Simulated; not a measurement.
# C₆H₈: a spread of methods and bases

Aim: run C₆H₈ under a spread of inputs, and see what each costs and gives.

Computed with an electronic-structure code, Gaussian basis. Level: the settings change from run to run.

## 1. The molecule

The structure was relaxed beforehand with PBE0-D4 in a triple-zeta def2 set.

SMILES `C=C1C=CCC1`, 14 atoms, charge 0, spin multiplicity 1.

Atoms are counted from 1 here; the program's logs count them from 0.

Bond lengths: C1–C2 1.333 Å, C1–H7 1.084 Å, C1–H8 1.084 Å, C2–C3 1.455 Å, C2–C6 1.515 Å, C3–C4 1.335 Å, C3–H9 1.083 Å, C4–C5 1.497 Å, C4–H10 1.084 Å, C5–C6 1.541 Å, C5–H11 1.095 Å, C5–H12 1.095 Å, C6–H13 1.092 Å, C6–H14 1.092 Å. Angles: C2–C1–H7 121.7°, C2–C1–H8 121.1°, H7–C1–H8 117.2°, C1–C2–C3 126.3°, C1–C2–C6 126.7°, C3–C2–C6 106.9°, C2–C3–C4 111.4°, C2–C3–H9 123.0°, C4–C3–H9 125.5°, C3–C4–C5 112.3°, C3–C4–H10 125.0°, C5–C4–H10 122.7°, C4–C5–C6 103.9°, C4–C5–H11 111.2°, C4–C5–H12 111.3°, C6–C5–H11 112.3°, C6–C5–H12 112.3°, H11–C5–H12 106.0° and more.

Geometry (Å):

```mol
C6H8
  3D, bonds by distance, orders not assigned

 14 14  0  0  0  0  0  0  0  0999 V2000
   -0.8882   -1.9921   -0.1080 C   0  0
   -0.2853   -0.8079   -0.0041 C   0  0
    0.9986   -0.5465    0.6282 C   0  0
    1.3197    0.7476    0.5629 C   0  0
    0.2730    1.5569   -0.1386 C   0  0
   -0.8016    0.5200   -0.5191 C   0  0
   -1.8495   -2.1010   -0.5972 H   0  0
   -0.4334   -2.8894    0.2958 H   0  0
    1.5996   -1.3221    1.0875 H   0  0
    2.2269    1.1842    0.9639 H   0  0
   -0.1211    2.3453    0.5117 H   0  0
    0.6870    2.0678   -1.0145 H   0  0
   -0.9577    0.4794   -1.5993 H   0  0
   -1.7680    0.7577   -0.0693 H   0  0
  1  2  8  0
  2  3  8  0
  3  4  8  0
  4  5  8  0
  5  6  8  0
  1  7  8  0
  1  8  8  0
  3  9  8  0
  4 10  8  0
  5 11  8  0
  5 12  8  0
  6 13  8  0
  6 14  8  0
  2  6  8  0
M  END
```

## 2. wPBEh/def2-TZVPP

Options: atoms shaken by 0.08 Å, high accuracy, the search for lower states set to off.

The input, in.yaml:

```yaml
crystal:
  periodic: [false, false, false]
  atoms:
    - {symbol: C, position_ang: [-0.857375, -1.986958, -0.098391]}
    - {symbol: C, position_ang: [-0.326152, -0.918111, -0.080895]}
    - {symbol: C, position_ang: [1.146517, -0.446375, 0.528680]}
    - {symbol: C, position_ang: [1.432286, 0.733891, 0.637873]}
    - {symbol: C, position_ang: [0.295636, 1.539949, -0.175146]}
    - {symbol: C, position_ang: [-0.780624, 0.541030, -0.414191]}
    - {symbol: H, position_ang: [-1.893733, -2.133538, -0.702104]}
    - {symbol: H, position_ang: [-0.584505, -2.888895, 0.221077]}
    - {symbol: H, position_ang: [1.637993, -1.304862, 1.043279]}
    - {symbol: H, position_ang: [2.305977, 1.225501, 1.031029]}
    - {symbol: H, position_ang: [-0.091584, 2.248250, 0.586127]}
    - {symbol: H, position_ang: [0.691392, 2.159988, -0.954203]}
    - {symbol: H, position_ang: [-1.090879, 0.489247, -1.559830]}
    - {symbol: H, position_ang: [-1.764273, 0.651274, -0.004627]}
basis:
  gaussian: {orbitals: def2-TZVPP}
hamiltonian: {xc: {name: wPBEh}}
accuracy: high
scf: {lower_state_search: off}
```

Launch:

```console
$ dft run in.yaml --threads 4 --pin off --events-out ev --progress --plain --max-ram 10444MiB
```

The log of the run:

```text
Functional definition: wPBEh
  name "wPBEh"
  cite "Heyd, Scuseria & Ernzerhof, J. Chem. Phys. 118, 8207 (2003) doi:10.1063/1.1564060"
  cite "Krukau, Vydrov, Izmaylov & Scuseria, J. Chem. Phys. 125, 224106 (2006) doi:10.1063/1.2404663"
  cite "Heyd & Scuseria, J. Chem. Phys. 120, 7274 (2004) doi:10.1063/1.1668634"
  cite "Ernzerhof & Perdew, J. Chem. Phys. 109, 3313 (1998) doi:10.1063/1.476928"
  cite "Perdew, Burke & Ernzerhof, Phys. Rev. Lett. 77, 3865 (1996) doi:10.1103/PhysRevLett.77.3865"
  parent pbe
  parameter a = 0.25
  parameter omega = 0.11/bohr
  exchange = wpbe_x - a*pbe_x_sr(omega) + a*exact_x_sr(omega)
  correlation = pbe_c
these checks for a lower state are left out or cut short: stability, starts, cluster_reference, orbital_swaps, neighbouring_geometries, increment
5305 factors; integrals over basis functions are off by at most 3.1e-8 eV
122 factors; integrals over basis functions are off by at most 1.5e-9 eV
mean field evaluation 1: about -6329.4883 eV, gradient 7.6e1 eV
mean field evaluation 2: about -6318.0820 eV, gradient 9.9e1 eV
mean field evaluation 4: about -6343.2983 eV, gradient 8.4e0 eV
mean field evaluation 8: about -6343.6975 eV, gradient 5.1e-1 eV
mean field evaluation 16: about -6343.6981 eV, gradient 2.7e-4 eV
mean field -6343.69810358 eV, -233.1266053935 hartree, gradient 2.7e-8 eV, S^2 0.000000; 0 other end points of the search recorded, 0 dependent functions left out
reference -6343.69810788 eV, -233.1266055517 hartree; 22, 22 occupied and 276, 276 virtual orbitals, 5305 factors
Total energy: -6343.69810788 eV, -233.1266055517 hartree
Checks for a lower state left out: stability, starts, cluster_reference, orbital_swaps, neighbouring_geometries, increment
```

Wall time 14 s (4 threads of Intel Xeon Platinum 8488C, shared host); peak memory 2.8 GiB.

## 3. CAM-B3LYP/pcseg-2

Set apart from the defaults: charge -1, multiplicity 2, D4 dispersion, the search for lower states set to full.

The input, in.yaml:

```yaml
crystal:
  periodic: [false, false, false]
  atoms:
    - {symbol: C, position_ang: [-0.888211, -1.992136, -0.108014]}
    - {symbol: C, position_ang: [-0.285305, -0.807933, -0.004095]}
    - {symbol: C, position_ang: [0.998597, -0.546502, 0.628241]}
    - {symbol: C, position_ang: [1.319684, 0.747624, 0.562870]}
    - {symbol: C, position_ang: [0.272998, 1.556865, -0.138561]}
    - {symbol: C, position_ang: [-0.801575, 0.520041, -0.519083]}
    - {symbol: H, position_ang: [-1.849502, -2.100983, -0.597198]}
    - {symbol: H, position_ang: [-0.433424, -2.889375, 0.295777]}
    - {symbol: H, position_ang: [1.599592, -1.322064, 1.087547]}
    - {symbol: H, position_ang: [2.226933, 1.184231, 0.963852]}
    - {symbol: H, position_ang: [-0.121133, 2.345274, 0.511665]}
    - {symbol: H, position_ang: [0.687029, 2.067816, -1.014483]}
    - {symbol: H, position_ang: [-0.957677, 0.479448, -1.599260]}
    - {symbol: H, position_ang: [-1.767994, 0.757707, -0.069270]}
basis:
  gaussian: {orbitals: pcseg-2}
total_charge: -1
magnetization: {spin_polarized: true, initial_magnetization: 1}
hamiltonian: {xc: {name: CAM-B3LYP}, dispersion: d4}
scf: {lower_state_search: full}
output: {forces: true}
```

The command is unchanged.

The log of the run, shortened:

```text
Functional definition: CAM-B3LYP
  name "CAM-B3LYP"
  cite "Yanai, Tew & Handy, Chem. Phys. Lett. 393, 51 (2004) doi:10.1016/j.cplett.2004.06.011"
  cite "Iikura, Tsuneda, Yanai & Hirao, J. Chem. Phys. 115, 3540 (2001) doi:10.1063/1.1383587"
  cite "Becke, Phys. Rev. A 38, 3098 (1988) doi:10.1103/PhysRevA.38.3098"
  cite "Lee, Yang & Parr, Phys. Rev. B 37, 785 (1988) doi:10.1103/PhysRevB.37.785"
  cite "Vosko, Wilk & Nusair, Can. J. Phys. 58, 1200 (1980) doi:10.1139/p80-159"
[...]
  # Exact exchange under (alpha + beta erf(omega r))/r, Becke's under what is left of 1/r.
[...]
1376 factors; their error is unknown
402 factors; integrals over basis functions are off by at most 1.6e-5 eV
[...]
mean field -6348.94240787 eV, -233.3193300214 hartree, gradient 1.6e-5 eV, S^2 0.764733; 11 other end points of the search recorded, 0 dependent functions left out
[...]
Atom 4 at     0.272998     1.556865    -0.138561 Å, force     0.184973     0.184990     0.064393 eV/Å
Atom 5 at    -0.801575     0.520041    -0.519083 Å, force     0.037886    -0.213485     0.059072 eV/Å
Atom 6 at    -1.849502    -2.100983    -0.597198 Å, force    -0.011691    -0.082589     0.008749 eV/Å
Atom 7 at    -0.433424    -2.889375     0.295777 Å, force    -0.066785    -0.008218    -0.033632 eV/Å
Atom 8 at     1.599592    -1.322064     1.087547 Å, force    -0.060340    -0.037382    -0.025096 eV/Å
Atom 9 at     2.226933     1.184231     0.963852 Å, force    -0.045650     0.087470    -0.040057 eV/Å
Atom 10 at    -0.121133     2.345274     0.511665 Å, force    -0.166922     0.073584    -0.057088 eV/Å
Atom 11 at     0.687029     2.067816    -1.014483 Å, force    -0.130895     0.061037    -0.124870 eV/Å
Atom 12 at    -0.957677     0.479448    -1.599260 Å, force    -0.087171    -0.000037    -0.136214 eV/Å
Atom 13 at    -1.767994     0.757707    -0.069270 Å, force    -0.159913     0.025229     0.000834 eV/Å
Dipole moment:     0.006507     0.553747    -0.097277 e Å
```

Run time: 32 s. Hardware: 4 threads of Intel Xeon Platinum 8488C, shared host; peak memory 1.6 GiB.

Largest force 3.551 eV/Å, ⟨S²⟩ 0.765.

## 4. CAM-B3LYP/aug-cc-pVTZ

This run has unrestricted orbitals, atoms shaken by 0.15 Å, relativity set to scalar.

The input, in.yaml:

```yaml
crystal:
  periodic: [false, false, false]
  atoms:
    - {symbol: C, position_ang: [-1.198927, -1.919262, -0.242816]}
    - {symbol: C, position_ang: [-0.567393, -0.870148, -0.312105]}
    - {symbol: C, position_ang: [1.098102, -0.420221, 0.657624]}
    - {symbol: C, position_ang: [1.423060, 0.873510, 0.628387]}
    - {symbol: C, position_ang: [0.272513, 1.720040, 0.082387]}
    - {symbol: C, position_ang: [-0.882484, 0.528590, -0.743075]}
    - {symbol: H, position_ang: [-1.945518, -2.221733, -0.892113]}
    - {symbol: H, position_ang: [-0.440647, -2.707794, 0.432367]}
    - {symbol: H, position_ang: [1.477909, -1.341292, 1.040032]}
    - {symbol: H, position_ang: [2.467721, 0.960947, 1.132407]}
    - {symbol: H, position_ang: [-0.180435, 2.369333, 0.426810]}
    - {symbol: H, position_ang: [0.798264, 2.195659, -1.082808]}
    - {symbol: H, position_ang: [-0.718703, 0.534513, -1.802422]}
    - {symbol: H, position_ang: [-1.974656, 0.654666, -0.226336]}
basis:
  gaussian: {orbitals: aug-cc-pVTZ}
magnetization: {spin_polarized: true, initial_magnetization: 0}
hamiltonian: {xc: {name: CAM-B3LYP}, pseudopotentials: {relativity: scalar}}
output: {forces: true}
```

The command is unchanged.

The log of the run, shortened:

```text
Functional definition: CAM-B3LYP
  name "CAM-B3LYP"
  cite "Yanai, Tew & Handy, Chem. Phys. Lett. 393, 51 (2004) doi:10.1016/j.cplett.2004.06.011"
  cite "Iikura, Tsuneda, Yanai & Hirao, J. Chem. Phys. 115, 3540 (2001) doi:10.1063/1.1383587"
  cite "Becke, Phys. Rev. A 38, 3098 (1988) doi:10.1103/PhysRevA.38.3098"
  cite "Lee, Yang & Parr, Phys. Rev. B 37, 785 (1988) doi:10.1103/PhysRevB.37.785"
  cite "Vosko, Wilk & Nusair, Can. J. Phys. 58, 1200 (1980) doi:10.1139/p80-159"
[...]
  # Exact exchange under (alpha + beta erf(omega r))/r, Becke's under what is left of 1/r.
[...]
1694 factors; their error is unknown
752 factors; integrals over basis functions are off by at most 2.4e-5 eV
[...]
mean field -6345.00208451 eV, -233.1745258089 hartree, gradient 7.0e-5 eV, S^2 0.000000; 0 other end points of the search recorded, 0 dependent functions left out
[...]
Atom 4 at     0.272513     1.720040     0.082387 Å, force     9.000959   -12.285223   -13.173184 eV/Å
Atom 5 at    -0.882484     0.528590    -0.743075 Å, force    -0.558235     0.580312     3.719420 eV/Å
Atom 6 at    -1.945518    -2.221733    -0.892113 Å, force    -1.737121    -0.741036    -0.550809 eV/Å
Atom 7 at    -0.440647    -2.707794     0.432367 Å, force    -3.031061     1.358124    -2.152756 eV/Å
Atom 8 at     1.477909    -1.341292     1.040032 Å, force     1.000506    -0.036325     0.238243 eV/Å
Atom 9 at     2.467721     0.960947     1.132407 Å, force    -2.058606     1.298962    -1.031060 eV/Å
Atom 10 at    -0.180435     2.369333     0.426810 Å, force    -7.344368    11.045807     6.827838 eV/Å
Atom 11 at     0.798264     2.195659    -1.082808 Å, force    -1.633556    -0.804008     3.597149 eV/Å
Atom 12 at    -0.718703     0.534513    -1.802422 Å, force    -0.626529     1.009305    -0.514503 eV/Å
Atom 13 at    -1.974656     0.654666    -0.226336 Å, force     2.437686     0.532214    -2.127066 eV/Å
Dipole moment:     0.007385     0.070890    -0.013927 e Å
```

It took 38 s on 4 threads of Intel Xeon Platinum 8488C, shared host; peak memory 4 GiB.

Largest force 20.136 eV/Å, dipole 0.35 D, ⟨S²⟩ 0.000.

## 5. B3LYP/cc-pVTZ

Set apart from the defaults: charge -1, multiplicity 2, atoms shaken by 0.15 Å, D4 dispersion, the search for lower states set to full.

The input, in.yaml:

```yaml
crystal:
  periodic: [false, false, false]
  atoms:
    - {symbol: C, position_ang: [-0.705039, -2.152512, 0.162468]}
    - {symbol: C, position_ang: [-0.220815, -0.946255, -0.104570]}
    - {symbol: C, position_ang: [1.046138, -0.588945, 0.650495]}
    - {symbol: C, position_ang: [1.201952, 0.748625, 0.717496]}
    - {symbol: C, position_ang: [0.208904, 1.624445, -0.080621]}
    - {symbol: C, position_ang: [-0.991455, 0.541585, -0.565286]}
    - {symbol: H, position_ang: [-1.812148, -2.235984, -0.553156]}
    - {symbol: H, position_ang: [-0.714159, -2.823838, 0.221405]}
    - {symbol: H, position_ang: [1.467978, -1.380481, 1.290775]}
    - {symbol: H, position_ang: [2.073924, 0.885105, 1.054917]}
    - {symbol: H, position_ang: [-0.235476, 2.395537, 0.438156]}
    - {symbol: H, position_ang: [0.767885, 1.953796, -1.112188]}
    - {symbol: H, position_ang: [-0.656610, 0.651678, -1.352987]}
    - {symbol: H, position_ang: [-1.796620, 0.676780, 0.242146]}
basis:
  gaussian: {orbitals: cc-pVTZ}
total_charge: -1
magnetization: {spin_polarized: true, initial_magnetization: 1}
hamiltonian: {xc: {name: B3LYP}, dispersion: d4}
scf: {lower_state_search: full}
output: {forces: true}
```

The command is unchanged.

The log of the run, shortened:

```text
Functional definition: B3LYP
  name "B3LYP"
  cite "Stephens, Devlin, Chabalowski & Frisch, J. Phys. Chem. 98, 11623 (1994) doi:10.1021/j100096a001"
  cite "Becke, Phys. Rev. A 38, 3098 (1988) doi:10.1103/PhysRevA.38.3098"
  cite "Lee, Yang & Parr, Phys. Rev. B 37, 785 (1988) doi:10.1103/PhysRevB.37.785"
  cite "Vosko, Wilk & Nusair, Can. J. Phys. 58, 1200 (1980) doi:10.1139/p80-159"
[...]
1464 factors; their error is unknown
[...]
mean field -6339.19681201 eV, -232.9611859795 hartree, gradient 3.3e-5 eV, S^2 0.756882; 2 other end points of the search recorded, 0 dependent functions left out
[...]
reference -6339.19710027 eV, -232.9611965728 hartree; 23, 22 occupied and 269, 270 virtual orbitals, 1464 factors
Total energy: -6339.76983464 eV, -232.9822441725 hartree
Atom 0 at    -0.705039    -2.152512     0.162468 Å, force    -7.508643    52.662904    -8.855710 eV/Å
[...]
Atom 4 at     0.208904     1.624445    -0.080621 Å, force     2.588899    -3.741906    -1.821689 eV/Å
Atom 5 at    -0.991455     0.541585    -0.565286 Å, force    -0.655326    -3.543208    17.410423 eV/Å
Atom 6 at    -1.812148    -2.235984    -0.553156 Å, force     1.712886     0.326799     1.434499 eV/Å
Atom 7 at    -0.714159    -2.823838     0.221405 Å, force     2.221025   -54.603261     6.128283 eV/Å
Atom 8 at     1.467978    -1.380481     1.290775 Å, force     0.328990     0.658633    -0.569303 eV/Å
Atom 9 at     2.073924     0.885105     1.054917 Å, force     6.564961     3.167954     2.652227 eV/Å
Atom 10 at    -0.235476     2.395537     0.438156 Å, force    -0.475791     2.024238     0.864625 eV/Å
Atom 11 at     0.767885     1.953796    -1.112188 Å, force    -1.396206    -0.070142     1.827652 eV/Å
Atom 12 at    -0.656610     0.651678    -1.352987 Å, force     2.288945     1.545851   -14.937395 eV/Å
Atom 13 at    -1.796620     0.676780     0.242146 Å, force     0.276341    -0.047133    -2.575343 eV/Å
Dipole moment:     0.119466     0.441495     0.011306 e Å
```

It took 11 s on 4 threads of Intel Xeon Platinum 8488C, shared host; peak memory 1.4 GiB.

Largest force 54.991 eV/Å, ⟨S²⟩ 0.757.

## 6. B3LYP/def2-SVPD

Set apart from the defaults: charge -1, multiplicity 2, the search for lower states set to light.

The input, in.yaml:

```yaml
crystal:
  periodic: [false, false, false]
  atoms:
    - {symbol: C, position_ang: [-0.888211, -1.992136, -0.108014]}
    - {symbol: C, position_ang: [-0.285305, -0.807933, -0.004095]}
    - {symbol: C, position_ang: [0.998597, -0.546502, 0.628241]}
    - {symbol: C, position_ang: [1.319684, 0.747624, 0.562870]}
    - {symbol: C, position_ang: [0.272998, 1.556865, -0.138561]}
    - {symbol: C, position_ang: [-0.801575, 0.520041, -0.519083]}
    - {symbol: H, position_ang: [-1.849502, -2.100983, -0.597198]}
    - {symbol: H, position_ang: [-0.433424, -2.889375, 0.295777]}
    - {symbol: H, position_ang: [1.599592, -1.322064, 1.087547]}
    - {symbol: H, position_ang: [2.226933, 1.184231, 0.963852]}
    - {symbol: H, position_ang: [-0.121133, 2.345274, 0.511665]}
    - {symbol: H, position_ang: [0.687029, 2.067816, -1.014483]}
    - {symbol: H, position_ang: [-0.957677, 0.479448, -1.599260]}
    - {symbol: H, position_ang: [-1.767994, 0.757707, -0.069270]}
basis:
  gaussian: {orbitals: def2-SVPD}
total_charge: -1
magnetization: {spin_polarized: true, initial_magnetization: 1}
hamiltonian: {xc: {name: B3LYP}}
scf: {lower_state_search: light}
output: {forces: true}
```

The command is unchanged.

The log of the run, shortened:

```text
Functional definition: B3LYP
  name "B3LYP"
  cite "Stephens, Devlin, Chabalowski & Frisch, J. Phys. Chem. 98, 11623 (1994) doi:10.1021/j100096a001"
  cite "Becke, Phys. Rev. A 38, 3098 (1988) doi:10.1103/PhysRevA.38.3098"
  cite "Lee, Yang & Parr, Phys. Rev. B 37, 785 (1988) doi:10.1103/PhysRevB.37.785"
  cite "Vosko, Wilk & Nusair, Can. J. Phys. 58, 1200 (1980) doi:10.1139/p80-159"
[...]
1526 factors; their error is unknown
[...]
mean field -6346.16542572 eV, -233.2172778099 hartree, gradient 1.9e-5 eV, S^2 0.757097; 7 other end points of the search recorded, 0 dependent functions left out
[...]
reference -6346.16572745 eV, -233.2172888982 hartree; 23, 22 occupied and 161, 162 virtual orbitals, 1526 factors
Total energy: -6346.16572745 eV, -233.2172888982 hartree
Atom 0 at    -0.888211    -1.992136    -0.108014 Å, force    -1.814516    -2.538666    -0.499322 eV/Å
[...]
Atom 4 at     0.272998     1.556865    -0.138561 Å, force     0.203365     0.070741     0.094860 eV/Å
Atom 5 at    -0.801575     0.520041    -0.519083 Å, force     0.133497    -0.184640     0.104488 eV/Å
Atom 6 at    -1.849502    -2.100983    -0.597198 Å, force    -0.351513    -0.145245    -0.159790 eV/Å
Atom 7 at    -0.433424    -2.889375     0.295777 Å, force     0.071324    -0.338035     0.099386 eV/Å
Atom 8 at     1.599592    -1.322064     1.087547 Å, force     0.152193    -0.305839     0.136277 eV/Å
Atom 9 at     2.226933     1.184231     0.963852 Å, force     0.284707     0.246392     0.105961 eV/Å
Atom 10 at    -0.121133     2.345274     0.511665 Å, force    -0.294640     0.382592     0.156837 eV/Å
Atom 11 at     0.687029     2.067816    -1.014483 Å, force     0.013705     0.276534    -0.425158 eV/Å
Atom 12 at    -0.957677     0.479448    -1.599260 Å, force    -0.173057    -0.011601    -0.497165 eV/Å
Atom 13 at    -1.767994     0.757707    -0.069270 Å, force    -0.501826     0.101583     0.123372 eV/Å
Dipole moment:    -0.003209     0.517292    -0.095785 e Å
```

Run time: 8 s. Hardware: 4 threads of Intel Xeon Platinum 8488C, shared host; peak memory 0.68 GiB.

Largest force 3.660 eV/Å, ⟨S²⟩ 0.757.

## 7. wPBEh/6-31++G**

Set apart from the defaults: charge -1, multiplicity 2, atoms shaken by 0.03 Å, finite nuclei.

The input, in.yaml:

```yaml
crystal:
  periodic: [false, false, false]
  atoms:
    - {symbol: C, position_ang: [-0.867144, -1.991492, -0.153471]}
    - {symbol: C, position_ang: [-0.273378, -0.778508, -0.031810]}
    - {symbol: C, position_ang: [1.003601, -0.524391, 0.621998]}
    - {symbol: C, position_ang: [1.315324, 0.768442, 0.529727]}
    - {symbol: C, position_ang: [0.286901, 1.555942, -0.085208]}
    - {symbol: C, position_ang: [-0.804278, 0.494819, -0.536054]}
    - {symbol: H, position_ang: [-1.830597, -2.068844, -0.568592]}
    - {symbol: H, position_ang: [-0.407476, -2.855014, 0.286349]}
    - {symbol: H, position_ang: [1.572543, -1.341563, 1.067621]}
    - {symbol: H, position_ang: [2.205211, 1.197868, 0.963839]}
    - {symbol: H, position_ang: [-0.141635, 2.382966, 0.468300]}
    - {symbol: H, position_ang: [0.677501, 2.089041, -0.959771]}
    - {symbol: H, position_ang: [-0.979797, 0.481962, -1.655557]}
    - {symbol: H, position_ang: [-1.817391, 0.734270, -0.101941]}
basis:
  gaussian: {orbitals: "6-31++G**", nuclear_model: gaussian}
total_charge: -1
magnetization: {spin_polarized: true, initial_magnetization: 1}
hamiltonian: {xc: {name: wPBEh}}
output: {forces: true}
```

Same command.

The log of the run, shortened:

```text
Functional definition: wPBEh
  name "wPBEh"
  cite "Heyd, Scuseria & Ernzerhof, J. Chem. Phys. 118, 8207 (2003) doi:10.1063/1.1564060"
  cite "Krukau, Vydrov, Izmaylov & Scuseria, J. Chem. Phys. 125, 224106 (2006) doi:10.1063/1.2404663"
  cite "Heyd & Scuseria, J. Chem. Phys. 120, 7274 (2004) doi:10.1063/1.1668634"
  cite "Ernzerhof & Perdew, J. Chem. Phys. 109, 3313 (1998) doi:10.1063/1.476928"
  cite "Perdew, Burke & Ernzerhof, Phys. Rev. Lett. 77, 3865 (1996) doi:10.1103/PhysRevLett.77.3865"
  parent pbe
[...]
1471 factors; integrals over basis functions are off by at most 1.2e-3 eV
165 factors; integrals over basis functions are off by at most 8.9e-7 eV
[...]
mean field -6343.90757174 eV, -233.1343032064 hartree, gradient 7.8e-6 eV, S^2 0.750122; 10 other end points of the search recorded, 0 dependent functions left out
[...]
Atom 4 at     0.286901     1.555942    -0.085208 Å, force    -1.817052     0.505372    -2.397932 eV/Å
Atom 5 at    -0.804278     0.494819    -0.536054 Å, force    -0.849275     1.899444    -0.568289 eV/Å
Atom 6 at    -1.830597    -2.068844    -0.568592 Å, force    -1.162968    -0.295541    -0.659100 eV/Å
Atom 7 at    -0.407476    -2.855014     0.286349 Å, force     0.140563    -0.519523     0.101048 eV/Å
Atom 8 at     1.572543    -1.341563     1.067621 Å, force     0.151447     0.272879    -0.011840 eV/Å
Atom 9 at     2.205211     1.197868     0.963839 Å, force     0.341514     0.190298     0.013039 eV/Å
Atom 10 at    -0.141635     2.382966     0.468300 Å, force    -0.130079     0.143676     0.833802 eV/Å
Atom 11 at     0.677501     2.089041    -0.959771 Å, force     0.143718    -0.012199    -0.299112 eV/Å
Atom 12 at    -0.979797     0.481962    -1.655557 Å, force     0.378645     0.061755     0.985764 eV/Å
Atom 13 at    -1.817391     0.734270    -0.101941 Å, force     0.870025    -0.180642    -0.229766 eV/Å
Dipole moment:    -0.711214    -0.747005    -0.197973 e Å
```

Run time: 18 s. Hardware: 4 threads of Intel Xeon Platinum 8488C, shared host; peak memory 0.77 GiB.

Largest force 3.051 eV/Å, ⟨S²⟩ 0.750.

[end of part 1 of 2]
